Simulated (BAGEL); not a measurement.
# HF/cc-pVDZ (density fitting with cc-pvqz-jkfit) run of C4H6 (Bicyclo[1.1.0]butane)

What is the energy change on altering one bond length of C4H6 (Bicyclo[1.1.0]butane) at HF/cc-pVDZ (density fitting with cc-pvqz-jkfit)? 

The results are computed with BAGEL 1.2.2.

**Experimental background.**

From NIST CCCBDB, for the gas: dipole moment 0.68 D.

How close the calculation comes is told below.

**1. Starting point**

C4H6 has 10 atoms, charge 0, and is taken as a singlet. SMILES: `C1C2CC12`. Geometry: relaxed at PBE0-D4/def2-TZVP.

Bond lengths: C1–C2 1.489 Å, C2–C3 1.489 Å, C1–C4 1.489 Å, C2–C4 1.478 Å, C3–C4 1.489 Å, C1–H5 1.086 Å, C1–H6 1.091 Å, C2–H7 1.078 Å, C3–H8 1.091 Å, C3–H9 1.086 Å, C4–H10 1.078 Å. Some angles: C1–C2–C3 98.3°, C1–C2–C4 60.3°, C3–C2–C4 60.3°, C2–C1–C4 59.5°, C2–C3–C4 59.5°, C1–C4–C2 60.3°, C1–C4–C3 98.3°, C2–C4–C3 60.3°, C1–C2–H7 130.1°, C3–C2–H7 130.1°.

**2. A single-point energy at HF/cc-pVDZ (density fitting with cc-pvqz-jkfit)**

Contents of hf.json:

```json
{ "bagel" : [

{
  "title" : "molecule",
  "basis" : "cc-pvdz.json",
  "df_basis" : "cc-pvqz-jkfit",
  "angstrom" : "true",
  "geometry" : [
    { "atom" : "C", "xyz" : [      -0.500360,       0.926240,      -0.506260 ] },
    { "atom" : "C", "xyz" : [      -0.480080,      -0.553570,      -0.339790 ] },
    { "atom" : "C", "xyz" : [       0.234320,      -0.614330,       0.965540 ] },
    { "atom" : "C", "xyz" : [       0.762290,       0.222750,      -0.147350 ] },
    { "atom" : "H", "xyz" : [      -0.581140,       1.306650,      -1.520300 ] },
    { "atom" : "H", "xyz" : [      -0.999060,       1.537560,       0.247130 ] },
    { "atom" : "H", "xyz" : [      -0.700790,      -1.335320,      -1.047900 ] },
    { "atom" : "H", "xyz" : [      -0.206710,      -0.123920,       1.834450 ] },
    { "atom" : "H", "xyz" : [       0.771970,      -1.530770,       1.190450 ] },
    { "atom" : "H", "xyz" : [       1.699560,       0.164700,      -0.675970 ] }
  ]
},

{
  "title" : "hf"
},

{
  "title" : "print",
  "file" : "orbitals.molden",
  "orbitals" : "true"
}

]}
```

The basis set cc-pVDZ is read from a file made from the Basis Set Exchange's data (not shown).

Command:

```console
BAGEL_NUM_THREADS=1 BAGEL hf.json > hf.out
```

Output:

```text
* using 1 threads per process

  ===============================================================
  ===============================================================

  *** Geometry ***

  { "atom" : "C", "xyz" : [     -0.945543,      1.750340,     -0.956693 ] },
  { "atom" : "C", "xyz" : [     -0.907220,     -1.046096,     -0.642110 ] },
  { "atom" : "C", "xyz" : [      0.442801,     -1.160915,      1.824606 ] },
  { "atom" : "C", "xyz" : [      1.440519,      0.420936,     -0.278451 ] },
  { "atom" : "H", "xyz" : [     -1.098195,      2.469211,     -2.872951 ] },
  { "atom" : "H", "xyz" : [     -1.887950,      2.905567,      0.467008 ] },
  { "atom" : "H", "xyz" : [     -1.324301,     -2.523389,     -1.980244 ] },
  { "atom" : "H", "xyz" : [     -0.390625,     -0.234175,      3.466608 ] },
  { "atom" : "H", "xyz" : [      1.458812,     -2.892736,      2.249624 ] },
  { "atom" : "H", "xyz" : [      3.211703,      0.311238,     -1.277398 ] },

  Number of auxiliary basis functions:      730

  Since a DF basis is specified, we compute 2- and 3-index integrals:
    o Being stored without compression. Storage requirement is 0.043 GB

  Number of basis functions:       86
  Number of electrons      :       30

    * METHOD: MOLECULE                             0.64

  *** RHF ***

  === Nuclear Repulsion ===
   116.9673174099

      * DIIS with orbital gradients will be used.

  === RHF iteration (cc-pvdz.json) ===
      0       -154.74708789          0.01542694           0.11
      1       -154.86102379          0.00767228           0.11
      2       -154.88202770          0.00170627           0.11
      3       -154.88352763          0.00024041           0.11
      4       -154.88355432          0.00007883           0.11
      5       -154.88355719          0.00001134           0.11
      6       -154.88355733          0.00000401           0.11
      7       -154.88355734          0.00000101           0.11
      8       -154.88355735          0.00000025           0.11
      9       -154.88355735          0.00000009           0.11
     10       -154.88355735          0.00000003           0.11
     11       -154.88355735          0.00000001           0.11
    * SCF iteration converged.

    * Permanent dipole moment:
           (   -0.126376,     0.148211,     0.218219) a.u.

    * METHOD: HF                                   1.58

    * METHOD: PRINT                                0.01

  ===============================================================
```

Wall time 2.4 s (1 thread of Arm Neoverse V2, shared host); peak memory 0.15 GiB.

**3. The distorted shape at the same level**

Contents of calc.json:

```json
{ "bagel": [

{
  "title": "molecule",
  "basis": "cc-pvdz.json",
  "df_basis": "cc-pvqz-jkfit",
  "angstrom": "true",
  "geometry": [
    { "atom": "C", "xyz": [   -0.435736,    0.621911,    0.304974 ] },
    { "atom": "C", "xyz": [   -0.415456,   -0.857899,    0.471444 ] },
    { "atom": "C", "xyz": [    0.298944,   -0.918659,    1.776774 ] },
    { "atom": "C", "xyz": [    0.826914,   -0.081579,    0.663884 ] },
    { "atom": "H", "xyz": [   -0.581140,    1.306650,   -1.520300 ] },
    { "atom": "H", "xyz": [   -0.934436,    1.233231,    1.058364 ] },
    { "atom": "H", "xyz": [   -0.636166,   -1.639649,   -0.236666 ] },
    { "atom": "H", "xyz": [   -0.142086,   -0.428249,    2.645684 ] },
    { "atom": "H", "xyz": [    0.836594,   -1.835099,    2.001684 ] },
    { "atom": "H", "xyz": [    1.764184,   -0.139629,    0.135264 ] }
  ]
},
{
  "title": "hf"
},
{
  "title": "print",
  "file": "orbitals.molden",
  "orbitals": "true"
}

]}
```

The basis set cc-pVDZ is read from a file made from the Basis Set Exchange's data (not shown).

Command:

```console
BAGEL_NUM_THREADS=1 BAGEL calc.json > calc.out
```

Output:

```text
* using 1 threads per process

  ===============================================================
  ===============================================================

  *** Geometry ***

  { "atom" : "C", "xyz" : [     -0.823422,      1.175241,      0.576317 ] },
  { "atom" : "C", "xyz" : [     -0.785098,     -1.621194,      0.890900 ] },
  { "atom" : "C", "xyz" : [      0.564922,     -1.736014,      3.357616 ] },
  { "atom" : "C", "xyz" : [      1.562641,     -0.154162,      1.254559 ] },
  { "atom" : "H", "xyz" : [     -1.098195,      2.469211,     -2.872951 ] },
  { "atom" : "H", "xyz" : [     -1.765828,      2.330469,      2.000018 ] },
  { "atom" : "H", "xyz" : [     -1.202180,     -3.098488,     -0.447234 ] },
  { "atom" : "H", "xyz" : [     -0.268504,     -0.809273,      4.999618 ] },
  { "atom" : "H", "xyz" : [      1.580934,     -3.467835,      3.782635 ] },
  { "atom" : "H", "xyz" : [      3.333825,     -0.263861,      0.255612 ] },

  Number of auxiliary basis functions:      730

  Since a DF basis is specified, we compute 2- and 3-index integrals:
    o Being stored without compression. Storage requirement is 0.043 GB

  Number of basis functions:       86
  Number of electrons      :       30

    * METHOD: MOLECULE                             0.63

  *** RHF ***

  === Nuclear Repulsion ===
   114.5470828151

      * DIIS with orbital gradients will be used.

  === RHF iteration (cc-pvdz.json) ===
      0       -154.57942430          0.01587018           0.11
      1       -154.69853946          0.00957654           0.11
      2       -154.73392084          0.00184980           0.11
      3       -154.73642423          0.00043262           0.11
      4       -154.73653268          0.00016797           0.11
      5       -154.73655757          0.00004071           0.11
      6       -154.73656038          0.00001199           0.11
      7       -154.73656059          0.00000453           0.11
      8       -154.73656062          0.00000172           0.11
      9       -154.73656062          0.00000054           0.11
     10       -154.73656062          0.00000022           0.11
     11       -154.73656062          0.00000010           0.11
     12       -154.73656062          0.00000004           0.11
     13       -154.73656062          0.00000001           0.11
     14       -154.73656062          0.00000000           0.11
    * SCF iteration converged.

    * Permanent dipole moment:
           (   -0.243126,     0.465650,    -0.308925) a.u.

    * METHOD: HF                                   1.85

    * METHOD: PRINT                                0.01

  ===============================================================
```

It took 2.7 s on 1 thread of Arm Neoverse V2, shared host; peak memory 0.15 GiB.

**4. Results**

Level: HF/cc-pVDZ (density fitting with cc-pvqz-jkfit).

| quantity | value |
| --- | --- |
| first shape: total energy | -154.88356 Eh |
| first shape: dipole moment | 0.74 D |
| first shape: HOMO energy | -9.66 eV |
| first shape: LUMO energy | 5.26 eV |
| first shape: HOMO–LUMO gap | 14.92 eV |
| distorted shape: total energy | -154.73656 Eh |
| distorted shape: dipole moment | 1.55 D |
| distorted shape: HOMO energy | -9.75 eV |
| distorted shape: LUMO energy | 2.12 eV |
| distorted shape: HOMO–LUMO gap | 11.87 eV |
| energy change with the C1–H5 bond stretched from 1.086 to 1.955 Å | 4.000 eV |

**Reading.** With the C1–H5 bond stretched from 1.086 to 1.955 Å the energy rises by 4.00 eV (386 kJ/mol). The first shape isn't relaxed at this level, so the change isn't measured from a minimum. A restricted reference can't describe the breaking bond well at this length. Experiment gives 0.68 D for the dipole moment (NIST CCCBDB), so the computed value is 0.06 D (9 %) too high.
